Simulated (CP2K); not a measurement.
**B3LYP/aug-cc-pVTZ run of H2S (hydrogen sulfide)**

What is the energy change on altering one bond length of H2S (hydrogen sulfide) at B3LYP/aug-cc-pVTZ? 

The results are computed with CP2K 2026.2.

**Experimental background.**

From NIST CCCBDB, for the gas: dipole moment 0.97 D.

The runs below are set against these values where they give the same quantity.

## 1. The structure to begin with

H2S has 3 atoms, charge 0, and is taken as a singlet. SMILES: `S`. Geometry: relaxed at PBE0-D4/def2-TZVP.

Bond lengths: S1–H2 1.341 Å, S1–H3 1.341 Å. Angles: H2–S1–H3 92.3°.

## 2. A single-point energy at B3LYP/aug-cc-pVTZ

The input, job.inp:

```
&global
  project job
  run_type ENERGY
  print_level MEDIUM
&end global

&force_eval
  method Quickstep
  &dft
    basis_set_file_name ./aug_cc_pvtz.basis
    potential_file_name POTENTIAL
    &qs
      method GAPW
      eps_default 1.0E-10
    &end qs
    &mgrid
      cutoff 280
      rel_cutoff 50
      ngrids 4
    &end mgrid
    &poisson
      periodic NONE
      poisson_solver MULTIPOLE
    &end poisson
    &scf
      scf_guess ATOMIC
      eps_scf 1.0E-07
      max_scf 150
      added_mos 5
      &diagonalization
        algorithm STANDARD
      &end diagonalization
      &mixing
        method DIRECT_P_MIXING
        alpha 0.4
      &end mixing
    &end scf
    &xc
      &xc_functional
        &hyb_gga_xc_b3lyp
        &end hyb_gga_xc_b3lyp
      &end xc_functional
      &hf
        fraction 0.2
        &screening
          eps_schwarz 1.0E-10
        &end screening
        &memory
          max_memory 1050
        &end memory
      &end hf
    &end xc
    &print
      &moments
        periodic F
        reference COM
        max_moment 1
      &end moments
      &mo ON
        energies T
        occupation_numbers T
        ndigits 6
        &each
          qs_scf 0
        &end each
        add_last NUMERIC
      &end mo
      &lowdin ON
      &end lowdin
      &hirshfeld OFF
      &end hirshfeld
    &end print
  &end dft
  &subsys
    &cell
      abc 9.7 10.3 9.3
      periodic NONE
    &end cell
    &coord
      S      0.495500    -0.280600     0.243900
      H      0.097900     0.997700     0.162400
      H     -0.593400    -0.717100    -0.406300
    &end coord
    &topology
      &center_coordinates
      &end center_coordinates
    &end topology
    &kind S
      basis_set aug-cc-pVTZ
      potential ALL
      lebedev_grid 194
      radial_grid 100
    &end kind
    &kind H
      basis_set aug-cc-pVTZ
      potential ALL
      lebedev_grid 194
      radial_grid 100
    &end kind
  &end subsys
&end force_eval
```

Run with:

```sh
OMP_NUM_THREADS=1 cp2k.psmp job.inp > job.out
```

The program printed:

```text
CP2K| version string:                                       CP2K version 2026.2
[...]
 GLOBAL| Method name                                                        CP2K
[...]
 GLOBAL| Run type                                                         ENERGY
[...]
 DFT| Spin restricted Kohn-Sham (RKS) calculation                            RKS
 DFT| Multiplicity                                                             1
[...]
 DFT| Charge                                                                   0
[...]
 FUNCTIONAL| HYB_GGA_XC_B3LYP:
[...]
 QS| Method:                                                                GAPW
[...]
 QS| Density cutoff [a.u.]:                                                140.0
[...]
 QS| Relative density cutoff [a.u.]:                                        25.0
[...]
                             - Atoms:                                          3
[...]
                             - Spherical basis functions:                     96
[...]
 Number of electrons:                                                         18
[...]
     1 P_Mix/Diag. 0.40E+00   11.7     1.02423353      -399.4523486144 -3.99E+02
[...]
    14 DIIS/Diag.  0.39E-08    1.5     3.5298E-09      -399.4323253551  5.12E-13
  *** SCF run converged in    14 steps ***
[...]
  Overlap energy of the core charge distribution:               0.00000064154577
  Self energy of the core charge distribution:               -174.76444004657884
  Core Hamiltonian energy:                                   -227.32206368522128
  Hartree energy:                                              40.77468868633954
  Exchange-correlation energy:                                 -3.37549802257221
  Hartree-Fock Exchange energy:                                -5.13585022997307
[...]
                     Mulliken Population Analysis
 #  Atom  Element  Kind  Atomic population                           Net charge
       1     S        1         16.235047                             -0.235047
       2     H        2          0.882896                              0.117104
       3     H        2          0.882057                              0.117943
 # Total charge                             18.000000                 -0.000000
[...]
  Dipole moment [Debye]
    X= -0.8037703E+00 Y=  0.4534460E+00 Z= -0.3969931E+00  Total=      1.0046211
 ENERGY| Total FORCE_EVAL ( QS ) energy [hartree]           -399.432325355103899
[...]
```

Wall time 32 s (1 thread of Arm Neoverse V1, shared host); peak memory 0.63 GiB.

## 3. The distorted shape

The input, qs.inp:

```
&GLOBAL
    PROJECT qs
    RUN_TYPE ENERGY
    PRINT_LEVEL MEDIUM
&END

&FORCE_EVAL
    METHOD QUICKSTEP
    &DFT
        BASIS_SET_FILE_NAME ./aug_cc_pvtz.basis
        POTENTIAL_FILE_NAME POTENTIAL
        CHARGE 0
        MULTIPLICITY 1
        # Quickstep
        &QS
            METHOD GAPW
            EPS_DEFAULT 1.0E-10
        &END
        # real-space grids
        &MGRID
            CUTOFF 280
            REL_CUTOFF 50
            NGRIDS 4
        &END
        # isolated system
        &POISSON
            PERIODIC NONE
            POISSON_SOLVER MULTIPOLE
        &END
        # SCF settings
        &SCF
            SCF_GUESS ATOMIC
            EPS_SCF 1.0E-07
            MAX_SCF 80
            ADDED_MOS 3
            &DIAGONALIZATION
                ALGORITHM STANDARD
            &END
            &MIXING
                METHOD DIRECT_P_MIXING
                ALPHA 0.4
            &END
        &END
        &XC
            &XC_FUNCTIONAL
                &HYB_GGA_XC_B3LYP
                &END
            &END
            # exact exchange
            &HF
                FRACTION 0.2
                &SCREENING
                    EPS_SCHWARZ 1.0E-10
                    SCREEN_ON_INITIAL_P F
                &END
                &INTERACTION_POTENTIAL
                    POTENTIAL_TYPE COULOMB
                &END
                &MEMORY
                    MAX_MEMORY 1050
                &END
            &END
        &END
        &PRINT
            &MOMENTS
                PERIODIC F
                REFERENCE COM
                MAX_MOMENT 1
            &END
            &MO ON
                ENERGIES T
                OCCUPATION_NUMBERS T
                NDIGITS 6
                &EACH
                    QS_SCF 0
                &END
                ADD_LAST NUMERIC
            &END
            &LOWDIN ON
            &END
            &HIRSHFELD OFF
            &END
        &END
    &END
    &SUBSYS
        # box in angstrom
        &CELL
            ABC [angstrom] 10 10.4 9.4
            PERIODIC NONE
        &END
        &COORD
            S      0.822132    -0.149665     0.438938
            H      0.424532     1.128635     0.357438
            H     -0.593400    -0.717100    -0.406300
        &END
        &TOPOLOGY
            &CENTER_COORDINATES
            &END
        &END
        &KIND S
            BASIS_SET aug-cc-pVTZ
            POTENTIAL ALL
            LEBEDEV_GRID 194
            RADIAL_GRID 100
        &END
        &KIND H
            BASIS_SET aug-cc-pVTZ
            POTENTIAL ALL
            LEBEDEV_GRID 194
            RADIAL_GRID 100
        &END
    &END
&END
```

Run with:

```sh
OMP_NUM_THREADS=1 cp2k.psmp qs.inp > qs.out
```

The program printed:

```text
CP2K| version string:                                       CP2K version 2026.2
[...]
 GLOBAL| Method name                                                        CP2K
[...]
 GLOBAL| Run type                                                         ENERGY
[...]
 DFT| Spin restricted Kohn-Sham (RKS) calculation                            RKS
 DFT| Multiplicity                                                             1
[...]
 DFT| Charge                                                                   0
[...]
 FUNCTIONAL| HYB_GGA_XC_B3LYP:
[...]
 QS| Method:                                                                GAPW
[...]
 QS| Density cutoff [a.u.]:                                                140.0
[...]
 QS| Relative density cutoff [a.u.]:                                        25.0
[...]
                             - Atoms:                                          3
[...]
                             - Spherical basis functions:                     96
[...]
 Number of electrons:                                                         18
[...]
     1 P_Mix/Diag. 0.40E+00   11.6     1.01295171      -399.3157061503 -3.99E+02
[...]
    14 DIIS/Diag.  0.25E-07    1.6     0.00000002      -399.3914807695  1.36E-12
  *** SCF run converged in    14 steps ***
[...]
  Overlap energy of the core charge distribution:               0.00000032108512
  Self energy of the core charge distribution:               -174.76444004657884
  Core Hamiltonian energy:                                   -227.51390891688249
  Hartree energy:                                              40.94999329052578
  Exchange-correlation energy:                                 -3.30550386915439
  Hartree-Fock Exchange energy:                                -5.11440804041719
[...]
                     Mulliken Population Analysis
 #  Atom  Element  Kind  Atomic population                           Net charge
       1     S        1         16.212570                             -0.212570
       2     H        2          0.882145                              0.117855
       3     H        2          0.905285                              0.094715
 # Total charge                             18.000000                  0.000000
[...]
  Dipole moment [Debye]
    X= -0.7596684E+00 Y=  0.4716392E+00 Z= -0.3707285E+00  Total=      0.9679769
 ENERGY| Total FORCE_EVAL ( QS ) energy [hartree]           -399.391480769490954
[...]
```

Wall time 33 s (1 thread of Arm Neoverse V1, shared host); peak memory 0.66 GiB.

## 4. Outcome

Level: B3LYP/aug-cc-pVTZ.

```
                                                         quantity          value
                                        first shape: total energy  -399.43233 Eh
                                       first shape: dipole moment         1.00 D
                                         first shape: HOMO energy       -7.30 eV
                                         first shape: LUMO energy       -0.56 eV
                                       first shape: HOMO–LUMO gap        6.75 eV
                                    distorted shape: total energy  -399.39148 Eh
                                   distorted shape: dipole moment         0.97 D
                                     distorted shape: HOMO energy       -7.28 eV
                                     distorted shape: LUMO energy       -2.14 eV
                                   distorted shape: HOMO–LUMO gap        5.13 eV
energy change with the S1–H3 bond stretched from 1.341 to 1.744 Å       1.111 eV
```

**Reading.** With the S1–H3 bond stretched from 1.341 to 1.744 Å the energy rises by 1.11 eV (107 kJ/mol). The first shape isn't relaxed at this level, so the change isn't measured from a minimum. Experiment gives 0.97 D for the dipole moment (NIST CCCBDB), so the computed value is 0.03 D (4 %) too high.
